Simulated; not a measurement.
# O₂ (triplet): trial inputs and their diagnosis at distance O1–O2 = 1.882 Å, part 2 of 2

Gaussian basis; the settings change from run to run. Earlier steps stand in the parts before.

### 3 Input 2

in.yaml

```yaml
crystal:
  periodic: [false, false, false]
  atoms:
    - {symbol: O, position_ang: [0.300000, 0.050000, 1.932000]}
    - {symbol: O, position_ang: [0.000000, 0.000000, 1.882000]}
basis:
  gaussian: {orbitals: 6-31G}
magnetization: {spin_polarized: true, initial_magnetization: 2}
hamiltonian: {xc: hf}
scf: {lower_state_search: light}
output: {orbitals: {seedname: orbitals}}
```

Started as:

```console
dft run in.yaml --threads 1 --pin off --events-out ev --progress --plain --max-ram 2393MiB
```

The log of the run:

```text
Functional definition: HF
  name "HF"
  cite "Fock, Z. Phys. 61, 126 (1930) doi:10.1007/BF01340294"
  parent pbe
  exchange = exact_x
  correlation = 0
160 factors; integrals over basis functions are off by at most 9.1e-5 eV
mean field evaluation 1: about -3330.6434 eV, gradient 1.8e1 eV
mean field evaluation 2: about -3331.2125 eV, gradient 1.8e1 eV
mean field evaluation 4: about -3332.1803 eV, gradient 1.1e0 eV
mean field evaluation 8: about -3332.2004 eV, gradient 1.6e-3 eV
a density is far from that of the atoms, so the factors are made again for it
179 factors; integrals over basis functions are off by at most 1.2e-5 eV
mean field evaluation 16: about -3332.2006 eV, gradient 1.3e-5 eV
mean field -3332.20063565 eV, -122.4561147135 hartree, gradient 1.3e-5 eV, S^2 2.007287; 0 other end points of the search recorded, 0 dependent functions left out
reference -3332.20063565 eV, -122.4561147135 hartree; 9, 7 occupied and 9, 11 virtual orbitals, 179 factors
Total energy: -3332.20063565 eV, -122.4561147135 hartree
```

It took 0.09 s on 1 thread of Arm Neoverse V1, shared host.

**Diagnosis.** The run converged, which proves nothing about the input. One atom lies on top of another. The shortest distance is 0.31 Å, against 1.88 Å in the geometry of step 1. Its energy belongs to another geometry. Fix: restore its position.

### 4 Input 3

in.yaml

```yaml
crystal:
  periodic: [false, false, false]
  atoms:
    - {symbol: O, position_ang: [0.000000, 0.000000, 0.000000]}
    - {symbol: O, position_ang: [0.000000, 0.000000, 1.882000]}
basis:
  gaussian: {orbitals: 6-31G}
magnetization: {spin_polarized: false, initial_magnetization: 2}
correlation: {method: CCSDT(Q), electrons: outside_noble_gas}
accuracy: high
scf: {lower_state_search: full}
```

Launched as before.

The log of the run:

```text
Error: YAML parse error: error: line 9 column 23: unknown variant `CCSDT(Q)`, expected one of mp2, rpa, ccsd, ccsd_t, bccd, bccd_t, ccsdt, ccsdt_q, ccsdt_q_b, ccsdtq, fci, sc_nevpt2, fic_nevpt4_sd, fic_mrcisd_q, fic_mrcisd_q_relaxed
  --> <input>:9:23
   |
 7 |   gaussian: {orbitals: 6-31G}
 8 | magnetization: {spin_polarized: false, initial_magnetization: 2}
 9 | correlation: {method: CCSDT(Q), electrons: outside_noble_gas}
   |                       ^ unknown variant `CCSDT(Q)`, expected one of mp2, rpa, ccsd, ccsd_t, bccd, bccd_t, ccsdt, ccsdt_q, ccsdt_q_b, ccsdtq, fci, sc_nevpt2, fic_nevpt4_sd, fic_mrcisd_q, fic_mrcisd_q_relaxed
10 | accuracy: high
11 | scf: {lower_state_search: full}
   |
```

Wall time 0.03 s (1 thread of Arm Neoverse V1, shared host).

What is wrong: The run was refused. The method's name isn't one that the program knows. Cure: name one from the list in the message.

### 5 How the runs ended

The summary covers parts 1 to 2.

```
input                   level          ended                                                                          cause    time
    1  CCSD(T) on ROHF/STO-3G  not converged  not converged in 300 cycles: update norm 1.312e-3, energy change -4.661e-4 eV   0.6 s
    2                HF/6-31G      converged                                                one atom lies on top of another  0.09 s
    3        'CCSDT(Q)'/6-31G        refused                             the method's name isn't one that the program knows  0.03 s
```

1 not converged, 1 converged, 1 refused. The input that converges on a wrong geometry or spin is the dangerous one: no error points at it, so geometry and ⟨S²⟩ have to be checked.
